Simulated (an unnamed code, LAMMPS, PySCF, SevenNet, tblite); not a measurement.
# Cohesive energy of rock-salt LiF: levels of theory against measurement

Reference value: 4.46 eV/atom (measured, static lattice: zero-point vibration energy added; as tabulated in Mejia-Rodriguez and Trickey (2018), arXiv:1807.09216).

| level (code) | value (eV/atom) | cell (Å³/atom) | error (eV/atom) |
|---|---|---|---|
| EIM (LAMMPS) | 4.43 | 8.11 | -0.03 |
| GFN1-xTB (tblite) | 4.18 | 8.91 | -0.28 |
| SevenNet-l3i5 | 3.75 | 8.52 | -0.71 |
| LDA (unnamed code) | 4.93 | 7.47 | +0.47 |
| PBE (PySCF) | 4.32 ± 0.04 | 8.40 | -0.14 |
| PBEsol (unnamed code) | 4.48 | 8.05 | +0.02 |
| r²SCAN (unnamed code) | 4.40 | 7.94 | -0.06 |
| r²SCAN0 (unnamed code) | 4.30 | 7.76 | -0.16 |
| r²SCANh (unnamed code) | 4.36 | 7.87 | -0.10 |
| Hartree–Fock (PySCF) | 3.38 ± 0.05 | 7.89 | -1.08 |
| MP2 (PySCF) | 4.58 ± 0.1 | 8.20 | +0.12 |
| CCSD(T) (PySCF) | 4.47 ± 0.1 | 8.08 | +0.01 |

Leaving aside GFN1-xTB (doubt noted below), SevenNet-l3i5 (doubt noted below): Once the reference is moved by up to 0.04 eV/atom (a margin picked here for doubts on the reference and the settings) and values within 0.03 eV/atom count as equal, the nearest can be CCSD(T) (+0.01 eV/atom), PBEsol (+0.02 eV/atom), EIM (-0.03 eV/atom) or r²SCAN (-0.06 eV/atom). Farthest off among them: Hartree–Fock (-1.08 eV/atom). Within 0.3 eV/atom: EIM, PBE, PBEsol, r²SCAN, r²SCAN0, r²SCANh, MP2, CCSD(T).

Free atoms are spin-polarised, in the lowest state found; at levels without +SOC their spin–orbit coupling is left out.  A ± on a computed value is a rough bar: the spread of its extrapolation, a floor set from checks against published values, or a statistical error. GFN1-xTB: the free atoms are run in the same model without spin. GFN1-xTB: the method was fitted mainly to molecules. GFN1-xTB: the run uses a supercell at the zone centre in place of a k mesh. SevenNet-l3i5: free atoms can lie outside what these potentials were trained on. Each level is taken at its own relaxed cell. Cutoffs and k meshes differ between the levels. The unnamed code's density-functional and Hartree–Fock values are scalar-relativistic unless marked +SOC, with PAW data made under PBE.

Empirical potentials (EIM) are fitted to chosen data: where that held the value shown, agreement is built in, and what lay outside the fit can be far off. Machine-learned potentials (SevenNet-l3i5) are trained on DFT data: a solid inside that data is no test of them.

Differences are worked out from the printed values.

The unnamed code is a program for electronic structure.
